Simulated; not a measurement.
# BH3S (triplet): inputs that go wrong at distance B1–H4 along a hydrogen transfer = 1.308 Å

2 inputs are run for BH3S (triplet) as typed; the log has to tell whether the result can be used and what must change.

The runs use an electronic-structure code, Gaussian basis; the settings change from run to run.

## (1) The geometry

The geometry derives from fragments relaxed apart (PBE0/def2-TZVP) and kept rigid, so it is no stationary point. A hydrogen atom is moved between rigid fragments.

5 atoms, charge 0, spin multiplicity 3.

Atoms are counted from 1 here; the program's logs count them from 0.

Bond lengths: B1–H2 1.193 Å, B1–H3 1.193 Å, B1–H4 1.308 Å. Angles: H2–B1–H3 120.0°, H2–B1–H4 120.0°, H3–B1–H4 120.0°.

## (2) Try 1

The input, in.yaml:

```yaml
crystal:
  periodic: [false, false, false]
  atoms:
    - {symbol: B, position_ang: [-2.628242, 1.333571, 0.300000]}
    - {symbol: H, position_ang: [-2.678242, 1.033571, 0.000000]}
    - {symbol: H, position_ang: [-2.678242, -1.033571, 0.000000]}
    - {symbol: H, position_ang: [-0.773509, 0.000000, 0.000000]}
    - {symbol: S, position_ang: [0.894491, 0.000000, 0.000000]}
basis:
  gaussian: {orbitals: STO-3G}
magnetization: {spin_polarized: false, initial_magnetization: 2}
correlation: {method: ccsd, electrons: valence}
scf: {omitted_lower_state_checks: [cluster_reference]}
```

Started as:

```
$ dft run in.yaml --threads 1 --pin off --events-out ev --progress --plain --max-ram 2393MiB
```

The program printed:

```text
Functional definition: HF
  name "HF"
  cite "Fock, Z. Phys. 61, 126 (1930) doi:10.1007/BF01340294"
  parent pbe
  exchange = exact_x
  correlation = 0
these checks for a lower state are left out or cut short: cluster_reference
190 factors; integrals over basis functions are off by at most 4.9e-5 eV
mean field evaluation 1: about -11343.2441 eV, gradient 2.5e1 eV
mean field evaluation 2: about -11343.2701 eV, gradient 2.5e1 eV
mean field evaluation 4: about -11355.4028 eV, gradient 6.7e0 eV
mean field evaluation 8: about -11356.0621 eV, gradient 5.4e-1 eV
mean field evaluation 16: about -11356.0677 eV, gradient 3.1e-3 eV
mean field evaluation 32: about -11356.0670 eV, gradient 2.2e-2 eV
mean field evaluation 64: about -11349.2056 eV, gradient 5.7e0 eV
mean field evaluation 96: about -11356.0630 eV, gradient 1.5e-1 eV
mean field -11356.06773930 eV, -417.3277920002 hartree, gradient 4.2e-9 eV, S^2 2.000000; 7 other end points of the search recorded, 0 dependent functions left out
6 core orbitals not correlated: weight in the atoms' cores, before any rotation towards them, 0.999 or more for the frozen orbitals, at most 0.000 for the correlated occupied ones
reference -11356.06773930 eV, -417.3277920002 hartree; 7, 5 occupied and 4, 6 virtual orbitals, 190 factors
second order -1.33671105 eV of doubles, -0.01065840 eV of singles
cycle   1  -1.91589652 eV  change   -5.7e-1 eV  update   9.2e-2
cycle   2  -2.46717122 eV  change   -5.5e-1 eV  update   5.2e-2
cycle   3  -2.48199034 eV  change   -1.5e-2 eV  update   1.3e-2
cycle   4  -2.49424110 eV  change   -1.2e-2 eV  update   6.3e-3
cycle   5  -2.50374970 eV  change   -9.5e-3 eV  update   3.7e-3
cycle   6  -2.50199970 eV  change    1.8e-3 eV  update   2.4e-3
cycle   7  -2.50004354 eV  change    2.0e-3 eV  update   2.0e-3
cycle   8  -2.50343232 eV  change   -3.4e-3 eV  update   1.8e-3
cycle   9  -2.50383023 eV  change   -4.0e-4 eV  update   1.7e-3
cycle  10  -2.50332908 eV  change    5.0e-4 eV  update   1.5e-3
cycle  11  -2.50313432 eV  change    1.9e-4 eV  update   1.4e-3
cycle  12  -2.50489252 eV  change   -1.8e-3 eV  update   1.2e-3
cycle  13  -2.50611886 eV  change   -1.2e-3 eV  update   8.1e-4
cycle  14  -2.50519612 eV  change    9.2e-4 eV  update   6.8e-4
cycle  15  -2.50564604 eV  change   -4.5e-4 eV  update   6.1e-4
cycle  16  -2.50608069 eV  change   -4.3e-4 eV  update   5.7e-4
cycle  17  -2.50608027 eV  change    4.2e-7 eV  update   5.3e-4
cycle  18  -2.50614280 eV  change   -6.3e-5 eV  update   5.1e-4
cycle  19  -2.50622439 eV  change   -8.2e-5 eV  update   4.8e-4
cycle  20  -2.50652814 eV  change   -3.0e-4 eV  update   3.8e-4
cycle  21  -2.50715018 eV  change   -6.2e-4 eV  update   2.7e-4
cycle  22  -2.50720050 eV  change   -5.0e-5 eV  update   1.8e-4
cycle  23  -2.50736183 eV  change   -1.6e-4 eV  update   1.4e-4
cycle  24  -2.50729729 eV  change    6.5e-5 eV  update   1.1e-4
cycle  25  -2.50729703 eV  change    2.6e-7 eV  update   8.2e-5
cycle  26  -2.50732570 eV  change   -2.9e-5 eV  update   7.4e-5
cycle  27  -2.50736068 eV  change   -3.5e-5 eV  update   6.9e-5
cycle  28  -2.50738327 eV  change   -2.3e-5 eV  update   6.5e-5
cycle  29  -2.50740102 eV  change   -1.8e-5 eV  update   6.3e-5
cycle  30  -2.50740624 eV  change   -5.2e-6 eV  update   5.5e-5
cycle  31  -2.50740862 eV  change   -2.4e-6 eV  update   4.8e-5
cycle  32  -2.50742569 eV  change   -1.7e-5 eV  update   3.6e-5
cycle  33  -2.50743231 eV  change   -6.6e-6 eV  update   3.0e-5
cycle  34  -2.50743287 eV  change   -5.6e-7 eV  update   2.7e-5
cycle  35  -2.50741902 eV  change    1.4e-5 eV  update   2.5e-5
cycle  36  -2.50740009 eV  change    1.9e-5 eV  update   2.3e-5
cycle  37  -2.50739432 eV  change    5.8e-6 eV  update   2.2e-5
cycle  38  -2.50739425 eV  change    6.7e-8 eV  update   2.1e-5
cycle  39  -2.50739778 eV  change   -3.5e-6 eV  update   2.1e-5
cycle  40  -2.50739984 eV  change   -2.1e-6 eV  update   2.1e-5
cycle  41  -2.50740043 eV  change   -6.0e-7 eV  update   2.1e-5
cycle  42  -2.50739504 eV  change    5.4e-6 eV  update   2.0e-5
cycle  43  -2.50739039 eV  change    4.7e-6 eV  update   2.0e-5
cycle  44  -2.50738567 eV  change    4.7e-6 eV  update   2.0e-5
cycle  45  -2.50738717 eV  change   -1.5e-6 eV  update   2.0e-5
cycle  46  -2.50738965 eV  change   -2.5e-6 eV  update   2.0e-5
cycle  47  -2.50738974 eV  change   -9.2e-8 eV  update   2.0e-5
cycle  48  -2.50738822 eV  change    1.5e-6 eV  update   1.9e-5
cycle  49  -2.50738525 eV  change    3.0e-6 eV  update   1.9e-5
cycle  50  -2.50738631 eV  change   -1.1e-6 eV  update   1.9e-5
cycle  51  -2.50739001 eV  change   -3.7e-6 eV  update   1.9e-5
cycle  52  -2.50740253 eV  change   -1.3e-5 eV  update   1.9e-5
cycle  53  -2.50740988 eV  change   -7.4e-6 eV  update   1.8e-5
cycle  54  -2.50741488 eV  change   -5.0e-6 eV  update   1.8e-5
cycle  55  -2.50741068 eV  change    4.2e-6 eV  update   1.7e-5
cycle  56  -2.50740988 eV  change    8.0e-7 eV  update   1.7e-5
cycle  57  -2.50741282 eV  change   -2.9e-6 eV  update   1.6e-5
cycle  58  -2.50741477 eV  change   -1.9e-6 eV  update   1.6e-5
cycle  59  -2.50741882 eV  change   -4.1e-6 eV  update   1.6e-5
cycle  60  -2.50741703 eV  change    1.8e-6 eV  update   1.5e-5
cycle  61  -2.50741334 eV  change    3.7e-6 eV  update   1.5e-5
cycle  62  -2.50740747 eV  change    5.9e-6 eV  update   1.4e-5
Total energy: -11358.57514677 eV, -417.4199375250 hartree
Checks for a lower state left out: cluster_reference
```

Run time: 0.54 s. Hardware: 1 thread of Intel Xeon Platinum 8488C, shared host.

What is wrong: The run converged, which proves nothing about the input. One atom lies on top of another. The shortest distance is 0.43 Å, against 1.19 Å in the geometry of step 1. Its energy belongs to another geometry. To mend it, restore its position.

## (3) Try 2

The input, in.yaml:

```yaml
crystal:
  periodic: [false, false, false]
  atoms:
    - {symbol: B, position_ang: [-2.081509, 0.000000, 0.000000]}
    - {symbol: H, position_ang: [-2.678242, 1.033571, 0.000000]}
    - {symbol: H, position_ang: [-2.678242, -1.033571, 0.000000]}
    - {symbol: H, position_ang: [-0.773509, 0.000000, 0.000000]}
    - {symbol: S, position_ang: [0.894491, 0.000000, 0.000000]}
basis:
  gaussian: {orbitals: 6-31G}
magnetization: {spin_polarized: false, initial_magnetization: 2}
correlation: {active_space: {ras: {orbitals: [11, 2, 15], electrons: 21, max_holes: 2, max_particles: 2}, fixed_orbitals: true}}
scf: {lower_state_search: off}
```

Launched as before.

The program printed:

```text
Functional definition: HF
  name "HF"
  cite "Fock, Z. Phys. 61, 126 (1930) doi:10.1007/BF01340294"
  parent pbe
  exchange = exact_x
  correlation = 0
these checks for a lower state are left out or cut short: stability, starts, cluster_reference, orbital_swaps, neighbouring_geometries, increment
362 factors; integrals over basis functions are off by at most 2.7e-4 eV
mean field evaluation 1: about -11530.9930 eV, gradient 1.1e1 eV
mean field evaluation 2: about -11530.9899 eV, gradient 1.1e1 eV
mean field evaluation 4: about -11532.1510 eV, gradient 1.5e0 eV
mean field evaluation 8: about -11532.2095 eV, gradient 2.4e-3 eV
mean field -11532.20954825 eV, -423.8008840857 hartree, gradient 3.9e-6 eV, S^2 2.000000; 0 other end points of the search recorded, 0 dependent functions left out
reference -11532.20954825 eV, -423.8008840857 hartree; 13, 11 occupied and 15, 17 virtual orbitals, 362 factors
Error: 21 electrons in 28 orbitals form no window around the highest filled level of the reference
```

Run time: 0.18 s. Hardware: 1 thread of Intel Xeon Platinum 8488C, shared host.

What is wrong: The run stopped with an error. The electron count of the restricted space is wrong. Cure: count the correlated electrons again.

## (4) Summary

| try | level | ended | cause | time |
| --- | --- | --- | --- | --- |
| 1 | CCSD on ROHF/STO-3G | converged | one atom lies on top of another | 0.54 s |
| 2 | CISD/6-31G | stopped by an error | the electron count of the restricted space is wrong | 0.18 s |

1 converged, 1 stopped by an error. The input that converges on a wrong geometry or spin is the dangerous one: no error points at it, so geometry and ⟨S²⟩ have to be checked.
